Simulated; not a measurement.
# NH2O (doublet): PBE, BLYP, r2SCAN, B97M-V, PBE0, B3LYP, wB97M-V, B2PLYP over vertical spin and charge gaps, def2-QZVPP, part 2 of 3

Gaussian basis; def2-QZVPP, all electrons in the functionals, frozen cores in the correlation of double hybrids and RPA. The steps go on from the part before.

### 14 B97M-V, charge 0, doublet

in.yaml reads:

```yaml
crystal:
  periodic: [false, false, false]
  atoms:
    - {symbol: N, position_ang: [0.000000, 0.000000, 0.598418]}
    - {symbol: O, position_ang: [0.000000, 0.000000, -0.663532]}
    - {symbol: H, position_ang: [0.000000, 0.876220, 1.108323]}
    - {symbol: H, position_ang: [0.000000, -0.876220, 1.108323]}
basis:
  gaussian: {orbitals: "def2-QZVPP.json"}
magnetization: {spin_polarized: true, initial_magnetization: 1}
hamiltonian: {xc: {name: B97M-V}}
```

On the command line:

```sh
$ dft run in.yaml --threads 1 --pin off --events-out ev --progress --plain --max-ram 2393MiB
```

Output (excerpt; [...] marks lines left out):

```text
Functional definition: B97M-V
  name "B97M-V"
  cite "Mardirossian & Head-Gordon, J. Chem. Phys. 142, 074111 (2015) doi:10.1063/1.4907719"
  cite "Becke, J. Chem. Phys. 107, 8554 (1997) doi:10.1063/1.475007"
  cite "Vydrov & Van Voorhis, J. Chem. Phys. 133, 244103 (2010) doi:10.1063/1.3521275"
  # Of w^i u^j: cxij and so on, Table III.
[...]
  gx(w, u) = cx00 + cx01*u + cx02*u^2 + (cx10 + cx11*u)*w
[...]
  gos(w, u) = cos00 + cos01*u + cos03*u^3 + cos10*w + cos32*w^3*u^2
[...]
      + integral(e_c_pw_mod_opposite_spin*gos(b97_w_opposite, b97_u_opposite)) + vv10(b, c)
481 factors; their error is unknown
[...]
mean field -3567.92214290 eV, -131.1187203272 hartree, gradient 3.4e-5 eV, S^2 0.754755; 0 other end points of the search recorded, 0 dependent functions left out
reference -3567.92218497 eV, -131.1187218733 hartree; 9, 8 occupied and 165, 166 virtual orbitals, 481 factors
Total energy: -3567.92218497 eV, -131.1187218733 hartree
```

It took 4 s on 1 thread of Intel Xeon 6975P-C, shared host; peak memory 0.29 GiB.

From the report: ⟨S²⟩ of the determinant 0.755 (pure doublet: 0.75).

### 15 B97M-V, charge 0, quartet

in.yaml, as its differences from that of step 14:

```diff
@@ -9,3 +9,3 @@
   gaussian: {orbitals: "def2-QZVPP.json"}
-magnetization: {spin_polarized: true, initial_magnetization: 1}
+magnetization: {spin_polarized: true, initial_magnetization: 3}
 hamiltonian: {xc: {name: B97M-V}}
```

Same command.

Output (excerpt; [...] marks lines left out):

```text
Functional definition: B97M-V
  name "B97M-V"
  cite "Mardirossian & Head-Gordon, J. Chem. Phys. 142, 074111 (2015) doi:10.1063/1.4907719"
  cite "Becke, J. Chem. Phys. 107, 8554 (1997) doi:10.1063/1.475007"
  cite "Vydrov & Van Voorhis, J. Chem. Phys. 133, 244103 (2010) doi:10.1063/1.3521275"
  # Of w^i u^j: cxij and so on, Table III.
[...]
  gx(w, u) = cx00 + cx01*u + cx02*u^2 + (cx10 + cx11*u)*w
[...]
  gos(w, u) = cos00 + cos01*u + cos03*u^3 + cos10*w + cos32*w^3*u^2
[...]
      + integral(e_c_pw_mod_opposite_spin*gos(b97_w_opposite, b97_u_opposite)) + vv10(b, c)
481 factors; their error is unknown
[...]
mean field -3561.51103597 eV, -130.8831164929 hartree, gradient 1.2e-5 eV, S^2 3.758081; 0 other end points of the search recorded, 0 dependent functions left out
reference -3561.51108377 eV, -130.8831182497 hartree; 10, 7 occupied and 164, 167 virtual orbitals, 481 factors
Total energy: -3561.51108377 eV, -130.8831182497 hartree
```

Wall time 4.2 s (1 thread of Intel Xeon 6975P-C, shared host); peak memory 0.29 GiB.

From the report: ⟨S²⟩ of the determinant 3.758 (pure quartet: 3.75).

From charge 0, doublet: +147.8 kcal/mol.

### 16 B97M-V, charge 1, singlet

in.yaml, as its differences from that of step 15:

```diff
@@ -9,3 +9,4 @@
   gaussian: {orbitals: "def2-QZVPP.json"}
-magnetization: {spin_polarized: true, initial_magnetization: 3}
+total_charge: 1
+magnetization: {spin_polarized: true, initial_magnetization: 0}
 hamiltonian: {xc: {name: B97M-V}}
```

Launched as before.

Output (excerpt; [...] marks lines left out):

```text
Functional definition: B97M-V
  name "B97M-V"
  cite "Mardirossian & Head-Gordon, J. Chem. Phys. 142, 074111 (2015) doi:10.1063/1.4907719"
  cite "Becke, J. Chem. Phys. 107, 8554 (1997) doi:10.1063/1.475007"
  cite "Vydrov & Van Voorhis, J. Chem. Phys. 133, 244103 (2010) doi:10.1063/1.3521275"
  # Of w^i u^j: cxij and so on, Table III.
[...]
  gx(w, u) = cx00 + cx01*u + cx02*u^2 + (cx10 + cx11*u)*w
[...]
  gos(w, u) = cos00 + cos01*u + cos03*u^3 + cos10*w + cos32*w^3*u^2
[...]
      + integral(e_c_pw_mod_opposite_spin*gos(b97_w_opposite, b97_u_opposite)) + vv10(b, c)
481 factors; their error is unknown
[...]
mean field -3558.32156604 eV, -130.7659056349 hartree, gradient 2.1e-5 eV, S^2 0.000000; 2 other end points of the search recorded, 0 dependent functions left out
reference -3558.32160036 eV, -130.7659068961 hartree; 8, 8 occupied and 166, 166 virtual orbitals, 481 factors
Total energy: -3558.32160036 eV, -130.7659068961 hartree
```

It took 7.5 s on 1 thread of Intel Xeon 6975P-C, shared host; peak memory 0.33 GiB.

From the report: ⟨S²⟩ of the determinant 0.000 (pure singlet: 0.00).

From charge 0, doublet: +221.4 kcal/mol.

### 17 B97M-V, charge 1, triplet

in.yaml, as its differences from that of step 16:

```diff
@@ -10,3 +10,3 @@
 total_charge: 1
-magnetization: {spin_polarized: true, initial_magnetization: 0}
+magnetization: {spin_polarized: true, initial_magnetization: 2}
 hamiltonian: {xc: {name: B97M-V}}
```

The command is unchanged.

Output (excerpt; [...] marks lines left out):

```text
Functional definition: B97M-V
  name "B97M-V"
  cite "Mardirossian & Head-Gordon, J. Chem. Phys. 142, 074111 (2015) doi:10.1063/1.4907719"
  cite "Becke, J. Chem. Phys. 107, 8554 (1997) doi:10.1063/1.475007"
  cite "Vydrov & Van Voorhis, J. Chem. Phys. 133, 244103 (2010) doi:10.1063/1.3521275"
  # Of w^i u^j: cxij and so on, Table III.
[...]
  gx(w, u) = cx00 + cx01*u + cx02*u^2 + (cx10 + cx11*u)*w
[...]
  gos(w, u) = cos00 + cos01*u + cos03*u^3 + cos10*w + cos32*w^3*u^2
[...]
      + integral(e_c_pw_mod_opposite_spin*gos(b97_w_opposite, b97_u_opposite)) + vv10(b, c)
481 factors; their error is unknown
[...]
mean field -3557.24500618 eV, -130.7263427899 hartree, gradient 3.0e-5 eV, S^2 2.007984; 0 other end points of the search recorded, 0 dependent functions left out
reference -3557.24503978 eV, -130.7263440246 hartree; 9, 7 occupied and 165, 167 virtual orbitals, 481 factors
Total energy: -3557.24503978 eV, -130.7263440246 hartree
```

Wall time 3.8 s (1 thread of Intel Xeon 6975P-C, shared host); peak memory 0.29 GiB.

From the report: ⟨S²⟩ of the determinant 2.008 (pure triplet: 2.00).

From charge 0, doublet: +246.2 kcal/mol.

### 18 PBE0, charge 0, doublet

in.yaml, as its differences from that of step 17:

```diff
@@ -9,4 +9,4 @@
   gaussian: {orbitals: "def2-QZVPP.json"}
-total_charge: 1
-magnetization: {spin_polarized: true, initial_magnetization: 2}
-hamiltonian: {xc: {name: B97M-V}}
+magnetization: {spin_polarized: true, initial_magnetization: 1}
+hamiltonian: {xc: {name: PBE0}}
+output: {orbitals: {seedname: orbitals}}
```

Launched as before.

Output (excerpt; [...] marks lines left out):

```text
Functional definition: PBE0
  name "PBE0"
  cite "Adamo & Barone, J. Chem. Phys. 110, 6158 (1999) doi:10.1063/1.478522"
  cite "Perdew, Burke & Ernzerhof, Phys. Rev. Lett. 77, 3865 (1996) doi:10.1103/PhysRevLett.77.3865"
  parent pbe
[...]
481 factors; their error is unknown
[...]
mean field -3565.13144537 eV, -131.0161640845 hartree, gradient 9.4e-6 eV, S^2 0.754840; 0 other end points of the search recorded, 0 dependent functions left out
reference -3565.13146724 eV, -131.0161648881 hartree; 9, 8 occupied and 165, 166 virtual orbitals, 481 factors
Total energy: -3565.13146724 eV, -131.0161648881 hartree
```

Wall time 1.6 s (1 thread of Intel Xeon 6975P-C, shared host).

From the report: ⟨S²⟩ of the determinant 0.755 (pure doublet: 0.75).

### 19 PBE0, charge 0, quartet

in.yaml, as its differences from that of step 18:

```diff
@@ -9,3 +9,3 @@
   gaussian: {orbitals: "def2-QZVPP.json"}
-magnetization: {spin_polarized: true, initial_magnetization: 1}
+magnetization: {spin_polarized: true, initial_magnetization: 3}
 hamiltonian: {xc: {name: PBE0}}
```

The command is unchanged.

Output (excerpt; [...] marks lines left out):

```text
Functional definition: PBE0
  name "PBE0"
  cite "Adamo & Barone, J. Chem. Phys. 110, 6158 (1999) doi:10.1063/1.478522"
  cite "Perdew, Burke & Ernzerhof, Phys. Rev. Lett. 77, 3865 (1996) doi:10.1103/PhysRevLett.77.3865"
  parent pbe
[...]
481 factors; their error is unknown
[...]
mean field -3558.71213974 eV, -130.7802589536 hartree, gradient 1.1e-5 eV, S^2 3.757849; 0 other end points of the search recorded, 0 dependent functions left out
reference -3558.71216257 eV, -130.7802597929 hartree; 10, 7 occupied and 164, 167 virtual orbitals, 481 factors
Total energy: -3558.71216257 eV, -130.7802597929 hartree
```

It took 1.7 s on 1 thread of Intel Xeon 6975P-C, shared host.

From the report: ⟨S²⟩ of the determinant 3.758 (pure quartet: 3.75).

From charge 0, doublet: +148.0 kcal/mol.

### 20 PBE0, charge 1, singlet

in.yaml, as its differences from that of step 19:

```diff
@@ -9,3 +9,4 @@
   gaussian: {orbitals: "def2-QZVPP.json"}
-magnetization: {spin_polarized: true, initial_magnetization: 3}
+total_charge: 1
+magnetization: {spin_polarized: true, initial_magnetization: 0}
 hamiltonian: {xc: {name: PBE0}}
```

Launched as before.

Output (excerpt; [...] marks lines left out):

```text
Functional definition: PBE0
  name "PBE0"
  cite "Adamo & Barone, J. Chem. Phys. 110, 6158 (1999) doi:10.1063/1.478522"
  cite "Perdew, Burke & Ernzerhof, Phys. Rev. Lett. 77, 3865 (1996) doi:10.1103/PhysRevLett.77.3865"
  parent pbe
[...]
481 factors; their error is unknown
[...]
mean field -3555.40700793 eV, -130.6587976000 hartree, gradient 4.8e-6 eV, S^2 0.000000; 2 other end points of the search recorded, 0 dependent functions left out
reference -3555.40702544 eV, -130.6587982434 hartree; 8, 8 occupied and 166, 166 virtual orbitals, 481 factors
Total energy: -3555.40702544 eV, -130.6587982434 hartree
```

It took 3.6 s on 1 thread of Intel Xeon 6975P-C, shared host; peak memory 0.32 GiB.

From the report: ⟨S²⟩ of the determinant 0.000 (pure singlet: 0.00).

From charge 0, doublet: +224.3 kcal/mol.

### 21 PBE0, charge 1, triplet

in.yaml, as its differences from that of step 20:

```diff
@@ -10,3 +10,3 @@
 total_charge: 1
-magnetization: {spin_polarized: true, initial_magnetization: 0}
+magnetization: {spin_polarized: true, initial_magnetization: 2}
 hamiltonian: {xc: {name: PBE0}}
```

The command is unchanged.

Output (excerpt; [...] marks lines left out):

```text
Functional definition: PBE0
  name "PBE0"
  cite "Adamo & Barone, J. Chem. Phys. 110, 6158 (1999) doi:10.1063/1.478522"
  cite "Perdew, Burke & Ernzerhof, Phys. Rev. Lett. 77, 3865 (1996) doi:10.1103/PhysRevLett.77.3865"
  parent pbe
[...]
481 factors; their error is unknown
[...]
mean field -3554.44333397 eV, -130.6233832351 hartree, gradient 1.6e-5 eV, S^2 2.006987; 0 other end points of the search recorded, 0 dependent functions left out
reference -3554.44335159 eV, -130.6233838828 hartree; 9, 7 occupied and 165, 167 virtual orbitals, 481 factors
Total energy: -3554.44335159 eV, -130.6233838828 hartree
```

Run time: 1.6 s. Hardware: 1 thread of Intel Xeon 6975P-C, shared host.

From the report: ⟨S²⟩ of the determinant 2.007 (pure triplet: 2.00).

From charge 0, doublet: +246.5 kcal/mol.

### 22 B3LYP, charge 0, doublet

in.yaml, as its differences from that of step 21:

```diff
@@ -9,5 +9,3 @@
   gaussian: {orbitals: "def2-QZVPP.json"}
-total_charge: 1
-magnetization: {spin_polarized: true, initial_magnetization: 2}
-hamiltonian: {xc: {name: PBE0}}
-output: {orbitals: {seedname: orbitals}}
+magnetization: {spin_polarized: true, initial_magnetization: 1}
+hamiltonian: {xc: {name: B3LYP}}
```

Same command.

Output (excerpt; [...] marks lines left out):

```text
Functional definition: B3LYP
  name "B3LYP"
  cite "Stephens, Devlin, Chabalowski & Frisch, J. Phys. Chem. 98, 11623 (1994) doi:10.1021/j100096a001"
  cite "Becke, Phys. Rev. A 38, 3098 (1988) doi:10.1103/PhysRevA.38.3098"
  cite "Lee, Yang & Parr, Phys. Rev. B 37, 785 (1988) doi:10.1103/PhysRevB.37.785"
  cite "Vosko, Wilk & Nusair, Can. J. Phys. 58, 1200 (1980) doi:10.1139/p80-159"
[...]
481 factors; their error is unknown
[...]
mean field -3569.08585359 eV, -131.1614859062 hartree, gradient 9.0e-6 eV, S^2 0.754400; 0 other end points of the search recorded, 0 dependent functions left out
reference -3569.08604020 eV, -131.1614927640 hartree; 9, 8 occupied and 165, 166 virtual orbitals, 481 factors
Total energy: -3569.08604020 eV, -131.1614927640 hartree
```

Run time: 1.7 s. Hardware: 1 thread of Intel Xeon 6975P-C, shared host.

From the report: ⟨S²⟩ of the determinant 0.754 (pure doublet: 0.75).

### 23 B3LYP, charge 0, quartet

in.yaml, as its differences from that of step 22:

```diff
@@ -9,3 +9,3 @@
   gaussian: {orbitals: "def2-QZVPP.json"}
-magnetization: {spin_polarized: true, initial_magnetization: 1}
+magnetization: {spin_polarized: true, initial_magnetization: 3}
 hamiltonian: {xc: {name: B3LYP}}
```

Same command.

Output (excerpt; [...] marks lines left out):

```text
Functional definition: B3LYP
  name "B3LYP"
  cite "Stephens, Devlin, Chabalowski & Frisch, J. Phys. Chem. 98, 11623 (1994) doi:10.1021/j100096a001"
  cite "Becke, Phys. Rev. A 38, 3098 (1988) doi:10.1103/PhysRevA.38.3098"
  cite "Lee, Yang & Parr, Phys. Rev. B 37, 785 (1988) doi:10.1103/PhysRevB.37.785"
  cite "Vosko, Wilk & Nusair, Can. J. Phys. 58, 1200 (1980) doi:10.1139/p80-159"
[...]
481 factors; their error is unknown
[...]
mean field -3562.62964798 eV, -130.9242247260 hartree, gradient 7.9e-5 eV, S^2 3.757148; 0 other end points of the search recorded, 0 dependent functions left out
reference -3562.62982568 eV, -130.9242312564 hartree; 10, 7 occupied and 164, 167 virtual orbitals, 481 factors
Total energy: -3562.62982568 eV, -130.9242312564 hartree
```

It took 1.6 s on 1 thread of Intel Xeon 6975P-C, shared host.

From the report: ⟨S²⟩ of the determinant 3.757 (pure quartet: 3.75).

From charge 0, doublet: +148.9 kcal/mol.

### 24 B3LYP, charge 1, singlet

in.yaml, as its differences from that of step 23:

```diff
@@ -9,3 +9,4 @@
   gaussian: {orbitals: "def2-QZVPP.json"}
-magnetization: {spin_polarized: true, initial_magnetization: 3}
+total_charge: 1
+magnetization: {spin_polarized: true, initial_magnetization: 0}
 hamiltonian: {xc: {name: B3LYP}}
```

Same command.

Output (excerpt; [...] marks lines left out):

```text
Functional definition: B3LYP
  name "B3LYP"
  cite "Stephens, Devlin, Chabalowski & Frisch, J. Phys. Chem. 98, 11623 (1994) doi:10.1021/j100096a001"
  cite "Becke, Phys. Rev. A 38, 3098 (1988) doi:10.1103/PhysRevA.38.3098"
  cite "Lee, Yang & Parr, Phys. Rev. B 37, 785 (1988) doi:10.1103/PhysRevB.37.785"
  cite "Vosko, Wilk & Nusair, Can. J. Phys. 58, 1200 (1980) doi:10.1139/p80-159"
[...]
481 factors; their error is unknown
[...]
mean field -3559.33205155 eV, -130.8030402925 hartree, gradient 4.6e-6 eV, S^2 0.000000; 2 other end points of the search recorded, 0 dependent functions left out
reference -3559.33219969 eV, -130.8030457366 hartree; 8, 8 occupied and 166, 166 virtual orbitals, 481 factors
Total energy: -3559.33219969 eV, -130.8030457366 hartree
```

Wall time 3.6 s (1 thread of Intel Xeon 6975P-C, shared host); peak memory 0.31 GiB.

From the report: ⟨S²⟩ of the determinant 0.000 (pure singlet: 0.00).

From charge 0, doublet: +224.9 kcal/mol.

### 25 B3LYP, charge 1, triplet

in.yaml, as its differences from that of step 24:

```diff
@@ -10,3 +10,3 @@
 total_charge: 1
-magnetization: {spin_polarized: true, initial_magnetization: 0}
+magnetization: {spin_polarized: true, initial_magnetization: 2}
 hamiltonian: {xc: {name: B3LYP}}
```

Same command.

Output (excerpt; [...] marks lines left out):

```text
Functional definition: B3LYP
  name "B3LYP"
  cite "Stephens, Devlin, Chabalowski & Frisch, J. Phys. Chem. 98, 11623 (1994) doi:10.1021/j100096a001"
  cite "Becke, Phys. Rev. A 38, 3098 (1988) doi:10.1103/PhysRevA.38.3098"
  cite "Lee, Yang & Parr, Phys. Rev. B 37, 785 (1988) doi:10.1103/PhysRevB.37.785"
  cite "Vosko, Wilk & Nusair, Can. J. Phys. 58, 1200 (1980) doi:10.1139/p80-159"
[...]
481 factors; their error is unknown
[...]
mean field -3558.24181697 eV, -130.7629749106 hartree, gradient 7.5e-6 eV, S^2 2.006271; 0 other end points of the search recorded, 0 dependent functions left out
reference -3558.24196680 eV, -130.7629804168 hartree; 9, 7 occupied and 165, 167 virtual orbitals, 481 factors
Total energy: -3558.24196680 eV, -130.7629804168 hartree
```

Wall time 1.8 s (1 thread of Intel Xeon 6975P-C, shared host).

From the report: ⟨S²⟩ of the determinant 2.006 (pure triplet: 2.00).

From charge 0, doublet: +250.1 kcal/mol.

(Continued in part 3 of 3.)
